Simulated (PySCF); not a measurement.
**[NH4]+ (ammonium) at FCI/STO-3G**

What is the energy change on altering one bond length of [NH4]+ (ammonium) at FCI/STO-3G? The job is set up through a Python script.

Program for the calculation: PySCF 2.14.0.

15 further runs of the same task are left out: 2 that didn't finish, 13 set aside as unsound or not needed.

**Experimental background.**

The rotational data for the gas-phase ion belong to the deuterated isotopologue $\mathrm{NH_3D^+}$, a prolate symmetric top. Its ground-state constant is $B_0 = 131412.1315 \pm 0.013$ MHz ($1\sigma$), from millimetre-wave action spectroscopy of ions in a 4 K trap, fitted together with earlier ro-vibrational data [2]. The $J_K = 1_0$–$0_0$ frequency, equal to $2B_0 - 4D_J$, is $262817 \pm 6$ MHz ($3\sigma$), derived from infrared laser spectra, in a discharge, of the isotopologue's $\nu_4$ band, which is an N–H stretch and not the bend that carries this label in $\mathrm{NH_4^+}$ [1]. Zero-point motion places $B_0$ slightly below the equilibrium constant.

The vibrational values come from infrared spectra of ions in ices. The $\nu_4$ bend lies near 1450 cm$^{-1}$ in unphotolysed HNCO/NH$_3$ ice warmed to 120 K [4], near 1475 cm$^{-1}$ in photolysed H$_2$O/CO$_2$/NH$_3$/O$_2$ ices at 160 K [4], and near 1490 cm$^{-1}$ in ion-irradiated H$_2$O:NH$_3$:CO ice at 13 K [3]. Differences in matrix, counterion and temperature may explain the spread. A broad feature at 3000 cm$^{-1}$ in the HNCO/NH$_3$ ice is assigned to $\nu_1$, following earlier literature, and blends with overtones and combinations [4]. That stretch is infrared-inactive in the free tetrahedral ion, so the feature is a doubtful measure of its frequency.

Sources

[1] "Improved determination of the 1(0)-0(0) rotational frequency of NH3D+ from the high resolution spectrum of the v4 infrared band" (2013, arXiv:1306.3792)
[2] "Laboratory rotational ground state transitions of NH$_3$D$^+$ and CF$^+$" (2016, arXiv:1607.02369)
[3] "Radiolysis of ammonia-containing ices by energetic, heavy and highly charged ions inside dense astrophysical environments" (2009, arXiv:0910.3595)
[4] "Origin of the 6.85 micron band near young stellar objects: The ammonium ion (NH4+) revisited" (2002, arXiv:astro-ph/0212230)

This is context; the session makes no direct comparison.

## (1) The system as given

[NH4]+ has 5 atoms, charge +1, and is taken as a singlet. SMILES: `[NH4+]`. Geometry: relaxed at PBE0-D4/def2-TZVP.

Bond lengths: N1–H2 1.024 Å, N1–H3 1.024 Å, N1–H4 1.024 Å, N1–H5 1.024 Å. Angles: H2–N1–H3 109.5°, H2–N1–H4 109.5°, H2–N1–H5 109.5°, H3–N1–H4 109.5°, H3–N1–H5 109.5°, H4–N1–H5 109.5°.

## (2) A single-point energy at FCI/STO-3G

job.py

```python
from pyscf import gto, mcscf
from pyscf import fci

system = gto.Mole()
system.atom = '''
N    0.000010   0.000010   0.000000
H    0.453330  -0.447860   0.801010
H   -0.972430   0.216180   0.235210
H    0.023940  -0.633460  -0.803650
H    0.495160   0.865130  -0.232580
'''
system.charge = 1
system.max_memory = 1860
system.verbose = 4
system.basis = 'sto-3g'
system.build()

calc0 = system.RHF()
calc0.conv_tol = 1e-10
calc0.kernel()
if not calc0.converged:
    calc0 = calc0.newton().run(calc0.mo_coeff, calc0.mo_occ)

cas = mcscf.CASCI(calc0, calc0.mo_coeff.shape[-1] - 1, (system.nelec[0] - 1, system.nelec[1] - 1))  # full CI above the frozen core
cas.fcisolver = fci.direct_spin0.FCI(system)  # even spin states alone
cas.kernel()
print('<S^2> = %.4f' % cas.fcisolver.spin_square(cas.ci, cas.ncas, cas.nelecas)[0])
energy = cas.e_tot
print('E = %.10f Eh' % energy)
```

The run is started by

```sh
$ OMP_NUM_THREADS=1 python job.py
```

Standard output:

```text
PySCF version 2.14.0

[INPUT] num. atoms = 5
[INPUT] num. electrons = 10
[INPUT] charge = 1
[INPUT] spin (= nelec alpha-beta = 2S) = 0
[INPUT] symmetry False subgroup None
[INPUT] Mole.unit = angstrom
[INPUT] Symbol           X                Y                Z      unit          X                Y                Z       unit  Magmom
[INPUT]  1 N      0.000010000000   0.000010000000   0.000000000000 AA    0.000018897261   0.000018897261   0.000000000000 Bohr   0.0
[INPUT]  2 H      0.453330000000  -0.447860000000   0.801010000000 AA    0.856669544049  -0.846332742148   1.513689523038 Bohr   0.0
[INPUT]  3 H     -0.972430000000   0.216180000000   0.235210000000 AA   -1.837626375311   0.408520993608   0.444482481759 Bohr   0.0
[INPUT]  4 H      0.023940000000  -0.633460000000  -0.803650000000 AA    0.045240043422  -1.197065910867  -1.518678400007 Bohr   0.0
[INPUT]  5 H      0.495160000000   0.865130000000  -0.232580000000 AA    0.935716787840   1.634858762145  -0.439512502051 Bohr   0.0

nuclear repulsion = 16.375270085821
number of shells = 7
number of NR pGTOs = 27
number of NR cGTOs = 9
basis = sto-3g
ecp = {}

******** <class 'pyscf.scf.hf.RHF'> ********
method = RHF
initial guess = minao
damping factor = 0
level_shift factor = 0
DIIS = <class 'pyscf.scf.diis.CDIIS'>
diis_start_cycle = 1
diis_space = 8
diis_damp = 0
SCF conv_tol = 1e-10
SCF conv_tol_grad = None
SCF max_cycles = 50
direct_scf = True
direct_scf_tol = 1e-13
Set gradient conv threshold to 1e-05
Initial guess from minao.
init E= -56.0868131899425
  HOMO = -0.573349495314496  LUMO = 0.446086160053383  gap/eV = 27.74026
cycle= 1 E= -55.8573865582585  delta_E= 0.229  |g|= 0.187  |ddm|= 2.16
  HOMO = -1.04401282722978  LUMO = 0.20930239308728  gap/eV = 34.10444
cycle= 2 E= -55.86663936409  delta_E= -0.00925  |g|= 0.0473  |ddm|= 0.272
  HOMO = -1.00673011342534  LUMO = 0.234741416397245  gap/eV = 33.78216
cycle= 3 E= -55.8672499591279  delta_E= -0.000611  |g|= 0.000366  |ddm|= 0.0547
  HOMO = -1.00683297355836  LUMO = 0.234823003588815  gap/eV = 33.78718
cycle= 4 E= -55.8672499685001  delta_E= -9.37e-09  |g|= 2.79e-05  |ddm|= 0.000209
  HOMO = -1.00682729293472  LUMO = 0.234827921956314  gap/eV = 33.78716
cycle= 5 E= -55.8672499687986  delta_E= -2.99e-10  |g|= 7.38e-07  |ddm|= 5.4e-05
  HOMO = -1.0068279368511  LUMO = 0.234828353331351  gap/eV = 33.78719
cycle= 6 E= -55.8672499687988  delta_E= -1.71e-13  |g|= 2.66e-07  |ddm|= 6.15e-07
  HOMO = -1.00682825252491  LUMO = 0.234828621292215  gap/eV = 33.78720
Extra cycle  E= -55.8672499687988  delta_E=    0  |g|= 5.92e-08  |ddm|= 3.76e-07
converged SCF energy = -55.8672499687988

******** <class 'pyscf.mcscf.casci.CASCI'> ********
CAS (4e+4e, 8o), ncore = 1, nvir = 0
natorb = False
canonicalization = True
sorting_mo_energy = False
******** <class 'pyscf.fci.direct_spin0.FCISolver'> ********
max. cycles = 100
conv_tol = 1e-10
davidson only = False
linear dependence = 1e-14
level shift = 0.001
max iter space = 12
nroots = 1
pspace_size = 400
spin = None
Density matrix diagonal elements [1.98742482 1.97759491 1.97759448 1.97759402 0.01683004 0.0209879
 0.02098735 0.02098648]
CASCI converged
CASCI E = -55.9477763090342  E(CI) = -23.9573584347820  S^2 = 0.0000000
<S^2> = 0.0000
E = -55.9477763090 Eh
```

Run time: 0.64 s. Hardware: 1 thread of Arm Neoverse V2, shared host; peak memory 0.12 GiB.

## (3) The distorted shape, same level

run.py

```python
from pyscf import gto, mcscf
from pyscf import fci

mol = gto.M(
    atom=[
    ('N', (-0.396096, -0.692061, 0.186057)),
    ('H', (0.057224, -1.139931, 0.987067)),
    ('H', (-1.368536, -0.475891, 0.421267)),
    ('H', (-0.372166, -1.325531, -0.617593)),
    ('H', (0.495160, 0.865130, -0.232580)),
],
    charge=1,
    verbose=3,
    basis='sto-3g',
    spin=0,
    max_memory=1860,
)

mf = mol.RHF()
mf.conv_tol = 1e-10
mf.kernel()
if not mf.converged:
    mf = mf.newton().run(mf.mo_coeff, mf.mo_occ)

cas = mcscf.CASCI(mf, mf.mo_coeff.shape[-1] - 1, (mol.nelec[0] - 1, mol.nelec[1] - 1))  # full CI above the frozen core
cas.fcisolver = fci.direct_spin0.FCI(mol)  # even spin states alone
cas.kernel()
print('<S^2> = %.4f' % cas.fcisolver.spin_square(cas.ci, cas.ncas, cas.nelecas)[0])
e_final = cas.e_tot
print(f'total energy: {e_final:.8f} hartree')
```

The run is started by

```sh
$ OMP_NUM_THREADS=1 python run.py
```

Standard output:

```text
converged SCF energy = -55.6695378665297
CASCI E = -55.7947114371656  E(CI) = -22.3708302044077  S^2 = 0.0000000
<S^2> = 0.0000
total energy: -55.79471144 hartree
```

Run time: 0.64 s. Hardware: 1 thread of Arm Neoverse V2, shared host; peak memory 0.12 GiB.

## (4) Results

Level: FCI/STO-3G, 1 core orbital frozen.

| quantity | value |
| --- | --- |
| first shape: total energy | -55.94778 Eh |
| first shape: HOMO energy (Hartree–Fock orbitals) | -27.40 eV |
| first shape: LUMO energy (Hartree–Fock orbitals) | 6.39 eV |
| first shape: HOMO–LUMO gap (Hartree–Fock orbitals) | 33.79 eV |
| first shape: correlation energy (1 core orbital frozen) | -80.5 mEh |
| distorted shape: total energy | -55.79471 Eh |
| distorted shape: HOMO energy (Hartree–Fock orbitals) | -20.24 eV |
| distorted shape: LUMO energy (Hartree–Fock orbitals) | -5.10 eV |
| distorted shape: HOMO–LUMO gap (Hartree–Fock orbitals) | 15.14 eV |
| distorted shape: correlation energy (1 core orbital frozen) | -125.2 mEh |
| energy change with the N1–H5 bond stretched from 1.024 to 1.842 Å | 4.165 eV |

**Reading.** With the N1–H5 bond stretched from 1.024 to 1.842 Å the energy rises by 4.17 eV (402 kJ/mol). The first shape isn't relaxed at this level, so the change isn't measured from a minimum. The minimal basis adds a large error of its own. Mulliken charges (first shape) of the mean-field density run from -0.43 on N1 to +0.36 on H2; they depend strongly on the basis. Mulliken charges (distorted shape) of the mean-field density run from -0.38 on N1 to +0.47 on H5.
